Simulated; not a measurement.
**BH4O (doublet): correlated methods under varied settings at distance O1–H3 along a hydrogen transfer = 0.960 Å**

What do other methods and options give for BH4O (doublet) at this geometry, and how long do they take?

Computed with an electronic-structure code, Gaussian basis. Level: the settings change from run to run.

10 further runs of the same task are left out: 1 for a mislabelled method, 8 that didn't finish, 1 set aside as unsound or not needed.

**1. The geometry**

The geometry derives from fragments relaxed apart (PBE0/def2-TZVP) and kept rigid, so it is no stationary point. A hydrogen atom is moved between rigid fragments.

6 atoms, charge 0, spin multiplicity 2.

Atoms are counted from 1 here; the program's logs count them from 0.

Bond lengths: O1–H2 0.960 Å, O1–H3 0.960 Å, B4–H5 1.191 Å, B4–H6 1.191 Å. Angles: H2–O1–H3 105.1°, H5–B4–H6 129.4°.

**2. CCSD on UHF/cc-pVDZ**

The input, in.yaml:

```yaml
crystal:
  periodic: [false, false, false]
  atoms:
    - {symbol: O, position_ang: [-1.067507, -0.030281, 0.000000]}
    - {symbol: H, position_ang: [-1.316817, 0.896295, 0.000000]}
    - {symbol: H, position_ang: [-0.107978, -0.030281, 0.000000]}
    - {symbol: B, position_ang: [1.363493, -0.030281, 0.000000]}
    - {symbol: H, position_ang: [1.872566, -0.030281, 1.077008]}
    - {symbol: H, position_ang: [1.872566, -0.030281, -1.077009]}
basis:
  gaussian: {orbitals: cc-pVDZ, fitting: {mean_field: def2-universal-jkfit}}
magnetization: {spin_polarized: true, initial_magnetization: 1}
correlation: {method: ccsd, electrons: all}
scf: {lower_state_search: off}
output: {forces: true}
```

The run is started by

```console
$ dft run in.yaml --threads 1 --pin off --events-out ev --progress --plain --max-ram 2393MiB
```

The log of the run (excerpt; [...] marks lines left out):

```text
Functional definition: HF
  name "HF"
  cite "Fock, Z. Phys. 61, 126 (1930) doi:10.1007/BF01340294"
  parent pbe
[...]
224 factors; integrals over basis functions are off by at most 2.6e-1 eV
[...]
mean field -2768.60223190 eV, -101.7442553963 hartree, gradient 1.4e-6 eV, S^2 0.760026; 0 other end points of the search recorded, 0 dependent functions left out
reference -2768.60223190 eV, -101.7442553963 hartree; 9, 8 occupied and 39, 40 virtual orbitals, 224 factors
second order -7.71722020 eV of doubles, -0.00000000 eV of singles
cycle   1  -8.19859519 eV  change   -4.8e-1 eV  update   6.3e-2
[...]
cycle  17  -8.49441913 eV  change    1.0e-7 eV  update   4.0e-7
[...]
Total energy: -2777.09665103 eV, -102.0564195417 hartree
Atom 0 at    -1.067507    -0.030281     0.000000 Å, force    -3.606683    -0.555411    -0.000000 eV/Å
Atom 1 at    -1.316817     0.896295     0.000000 Å, force     0.095921     0.434648    -0.000000 eV/Å
Atom 2 at    -0.107978    -0.030281     0.000000 Å, force     0.946892     0.065467     0.000000 eV/Å
Atom 3 at     1.363493    -0.030281     0.000000 Å, force     2.176380     0.055299     0.000000 eV/Å
Atom 4 at     1.872566    -0.030281     1.077008 Å, force     0.193745    -0.000002     0.237804 eV/Å
Atom 5 at     1.872566    -0.030281    -1.077009 Å, force     0.193745    -0.000002    -0.237804 eV/Å
Dipole moment:     0.272433     0.298590     0.000000 e Å
Checks for a lower state left out: starts, cluster_reference, orbital_swaps, neighbouring_geometries, increment
```

Run time: 6 s. Hardware: 1 thread of Arm Neoverse V1, shared host.

From the report: ⟨S²⟩ of the determinant 0.760 (pure doublet: 0.75); correlation -8.4944 eV; T1 0.011; largest double amplitude 0.04.

**3. CISDTQ/STO-3G**

Edit in.yaml of step 2 so:

```diff
@@ -10,6 +10,4 @@
 basis:
-  gaussian: {orbitals: cc-pVDZ, fitting: {mean_field: def2-universal-jkfit}}
-magnetization: {spin_polarized: true, initial_magnetization: 1}
-correlation: {method: ccsd, electrons: all}
-scf: {lower_state_search: off}
-output: {forces: true}
+  gaussian: {orbitals: STO-3G}
+magnetization: {spin_polarized: false, initial_magnetization: 1}
+correlation: {active_space: {ras: {orbitals: [6, 1, 5], electrons: 13, max_holes: 4, max_particles: 4}, fixed_orbitals: true}}
```

The command is unchanged.

The log of the run:

```text
Functional definition: HF
  name "HF"
  cite "Fock, Z. Phys. 61, 126 (1930) doi:10.1007/BF01340294"
  parent pbe
  exchange = exact_x
  correlation = 0
185 factors; integrals over basis functions are off by at most 4.1e-5 eV
mean field evaluation 1: about -2728.0796 eV, gradient 2.2e1 eV
mean field evaluation 2: about -2728.1307 eV, gradient 2.2e1 eV
mean field evaluation 4: about -2730.3810 eV, gradient 1.5e0 eV
mean field evaluation 8: about -2730.3972 eV, gradient 4.9e-3 eV
mean field evaluation 16: about -2729.5898 eV, gradient 4.2e0 eV
mean field -2730.39723712 eV, -100.3402477345 hartree, gradient 1.1e-6 eV, S^2 0.750000; 3 other end points of the search recorded, 0 dependent functions left out
reference -2730.39723712 eV, -100.3402477345 hartree; 9, 8 occupied and 5, 6 virtual orbitals, 185 factors
state -2732.96241715 eV, -100.4345163617 hartree
Total energy: -2732.96241715 eV, -100.4345163617 hartree
```

It took 1.3 s on 1 thread of Arm Neoverse V1, shared host.

From the report: 58,476 determinants.

**4. CCSD on ROHF/cc-pVDZ**

Edit in.yaml of step 3 so:

```diff
@@ -10,4 +10,5 @@
 basis:
-  gaussian: {orbitals: STO-3G}
+  gaussian: {orbitals: cc-pVDZ}
 magnetization: {spin_polarized: false, initial_magnetization: 1}
-correlation: {active_space: {ras: {orbitals: [6, 1, 5], electrons: 13, max_holes: 4, max_particles: 4}, fixed_orbitals: true}}
+correlation: {method: ccsd, electrons: all, diis_vectors: 2}
+scf: {lower_state_search: light}
```

Launched as before.

The log of the run (excerpt; [...] marks lines left out):

```text
Functional definition: HF
  name "HF"
  cite "Fock, Z. Phys. 61, 126 (1930) doi:10.1007/BF01340294"
  parent pbe
[...]
432 factors; integrals over basis functions are off by at most 1.4e-3 eV
[...]
mean field -2768.49352259 eV, -101.7402604029 hartree, gradient 2.6e-6 eV, S^2 0.750000; 5 other end points of the search recorded, 0 dependent functions left out
[...]
determinant -2768.49352259 eV, -101.7402604029 hartree, with singles and doubles -2777.09549331 eV, -102.0563769963 hartree
determinant -2767.30761456 eV, -101.6966790864 hartree, with singles and doubles -2776.08154684 eV, -102.0191151506 hartree
reference -2768.49352259 eV, -101.7402604029 hartree; 9, 8 occupied and 39, 40 virtual orbitals, 432 factors
second order -7.78697089 eV of doubles, -0.06093845 eV of singles
cycle   1  -8.60213462 eV  change   -1.6e-4 eV  update   8.9e-4
[...]
cycle  13  -8.60228333 eV  change    4.1e-7 eV  update   1.8e-5
Total energy: -2777.09580592 eV, -102.0563884844 hartree
```

It took 3.3 s on 1 thread of Arm Neoverse V1, shared host.

From the report: correlation -8.6023 eV; T1 0.015; largest double amplitude 0.04.

**5. CISD/aug-cc-pVDZ**

Edit in.yaml of step 4 so:

```diff
@@ -10,5 +10,5 @@
 basis:
-  gaussian: {orbitals: cc-pVDZ}
+  gaussian: {orbitals: aug-cc-pVDZ}
 magnetization: {spin_polarized: false, initial_magnetization: 1}
-correlation: {method: ccsd, electrons: all, diis_vectors: 2}
-scf: {lower_state_search: light}
+correlation: {active_space: {ras: {orbitals: [6, 1, 73], electrons: 13, max_holes: 2, max_particles: 2}, fixed_orbitals: true}}
+scf: {lower_state_search: off}
```

Same command.

The log of the run:

```text
Functional definition: HF
  name "HF"
  cite "Fock, Z. Phys. 61, 126 (1930) doi:10.1007/BF01340294"
  parent pbe
  exchange = exact_x
  correlation = 0
these checks for a lower state are left out or cut short: stability, starts, cluster_reference, orbital_swaps, neighbouring_geometries, increment
781 factors; integrals over basis functions are off by at most 8.2e-4 eV
mean field evaluation 1: about -2765.9186 eV, gradient 3.5e1 eV
mean field evaluation 2: about -2765.9176 eV, gradient 3.5e1 eV
mean field evaluation 4: about -2768.8015 eV, gradient 2.8e0 eV
mean field evaluation 8: about -2768.8547 eV, gradient 1.8e-1 eV
mean field -2768.85514445 eV, -101.7535497613 hartree, gradient 1.6e-6 eV, S^2 0.750000; 0 other end points of the search recorded, 0 dependent functions left out
reference -2768.85514445 eV, -101.7535497613 hartree; 9, 8 occupied and 73, 74 virtual orbitals, 781 factors
state -2777.14451512 eV, -102.0581785145 hartree
Total energy: -2777.14451512 eV, -102.0581785145 hartree
Checks for a lower state left out: stability, starts, cluster_reference, orbital_swaps, neighbouring_geometries, increment
```

Wall time 23 s (1 thread of Arm Neoverse V1, shared host); peak memory 0.39 GiB.

From the report: 250,938 determinants.

**6. All runs side by side**

```csv
level,correlated,functions,energy (eV),time
CCSD on UHF/cc-pVDZ,all,48,-2777.0967,6 s
CISDTQ/STO-3G,valence,14,-2732.9624,1.3 s
CCSD on ROHF/cc-pVDZ,all,48,-2777.0958,3.3 s
CISD/aug-cc-pVDZ,valence,82,-2777.1445,23 s
```

**7. What came out**

```
quantity                   value
    runs                       4
quickest    CISDTQ/STO-3G, 1.3 s
 slowest  CISD/aug-cc-pVDZ, 23 s
```

**Reading.** Total energies in different bases, with other cores or another treatment of relativity can't be set against each other. CISD/aug-cc-pVDZ took 18 times as long as CISDTQ/STO-3G; the jobs differ in more than the method.
